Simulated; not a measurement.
ZnSeO3: computed property card

ZnSeO3:
```
ZnSeO3
1.0
    6.22200     0.00000     0.00000
    0.00000    11.98312     0.00000
    0.00000     0.00000     7.24696
Zn Se O
8 8 24
Cartesian
  5.38607   4.84921   2.83853
  0.83593   7.13391   4.40843
  3.94693   7.13391   6.46201
  2.27507   4.84921   0.78495
  2.27507   1.14235   4.40843
  3.94693  10.84077   2.83853
  0.83593  10.84077   0.78495
  5.38607   1.14235   6.46201
  5.53909   4.28415   6.92843
  0.68291   7.69898   0.31853
  3.79391   7.69898   3.30495
  2.42809   4.28415   3.94201
  2.42809   1.70742   0.31853
  3.79391  10.27571   6.92843
  0.68291  10.27571   3.94201
  5.53909   1.70742   3.30495
  0.11508   1.11763   4.73209
  6.10692  10.86550   2.51487
  2.99592  10.86550   1.10861
  3.22608   1.11763   6.13835
  3.22608   4.87393   2.51487
  2.99592   7.10919   4.73209
  6.10692   7.10919   6.13835
  0.11508   4.87393   1.10861
  4.09704   0.78343   3.41151
  2.12495  11.19969   3.83545
  5.23595  11.19969   7.03499
  0.98605   0.78343   0.21197
  0.98605   5.20813   3.83545
  5.23595   6.77500   3.41151
  2.12495   6.77500   0.21197
  4.09704   5.20813   7.03499
  4.98039   2.79141   0.24147
  1.24161   9.19171   7.00550
  4.35261   9.19171   3.86495
  1.86939   2.79141   3.38202
  1.86939   3.20015   7.00550
  4.35261   8.78297   0.24147
  1.24161   8.78297   3.38202
  4.98039   3.20015   3.86495
```

Space group Pbca (No. 61); conventional cell a = 6.222 Å, b = 11.983 Å, c = 7.247 Å, α = β = γ = 90.00°.

Method: plane-wave PAW r²SCAN. Geometry: relaxed at this level of theory. Other levels are named where they apply.

**Cell and energy**

```json
{
  "volume_per_atom": "13.51 Å³",
  "density": "4.73 g/cm³",
  "Formation energy from the elements (no fitted shifts)": "-1.17 eV/atom"
}
```

**Electronic structure**

```json
{
 "band_gap": "4.68 eV (smallest direct gap 4.70 eV)",
 "valence_band_maximum": "off the standard path, at k = (0.167, 0.000, 0.323) in fractions of the reciprocal vectors",
 "conduction_band_minimum": "on the Γ–Z line, 46 % of the way from Γ (k = 0.000, 0.000, 0.229 in fractions of the reciprocal vectors) (2 equivalent valleys)"
}
```

Measured values beside these (the calculation is for a static lattice, so differences also hold thermal and zero-point effects unless the basis says static lattice):

| quantity | measured | r²SCAN | basis and source |
|---|---|---|---|
| ΔH_f (eV/atom) | -1.35 | -1.17 | room temperature; 298 K; as given in Amanda Wang, Ryan Kingsbury, Matthew McDermott et al., Scientific Reports (2021), doi:10.1038/s41598-021-94550-5 |

The first step of the workflow began from a Materials Project structure, measured or hypothetical; the Crystallography Open Database files this formula in space group No. 61, but the cells were not matched. Whether it is the stable phase at ambient conditions was not checked. Symmetry was held in the r²SCAN relaxation; its stability against distortions is not shown here. The references are the lowest solids computed at this level, not always the standard phases (solids in place of the gases). Scalar-relativistic: spin–orbit coupling is off unless named, which matters more the heavier the elements.

Potentials: the later of the program's two PAW sets.
